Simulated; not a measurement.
### Question
SnTe (rock salt, Fm-3m) is relaxed with PBE in a plane-wave PAW code. What lattice parameters of the conventional cell result?

### Answer
a = 6.409 Å.

### Question
Is it a metal or does it have a gap at this level?

### Answer
A gap of 0.05 eV, direct.

Measured, for comparison: gap (eV) 0.30 [bulk gap, ARPES or transport; 0 K or low temperature; 4 K; as given in Yoichi Ando, Journal of the Physical Society of Japan (2013), arXiv:1304.5693] against 0.05 (no spin–orbit coupling); a (Å) 6.316 [room temperature; as given in Ayanesh Maiti, Ankita Singh, Kartik K. Iyer et al., Applied Physics Letters (2022), arXiv:2109.01420] against 6.409. The calculation is for a static lattice.

The cell was relaxed with PBE under the symmetry of its start. Scalar-relativistic: spin–orbit coupling is off unless named, which matters more the heavier the elements.

Potentials: the later of the program's two PAW sets.
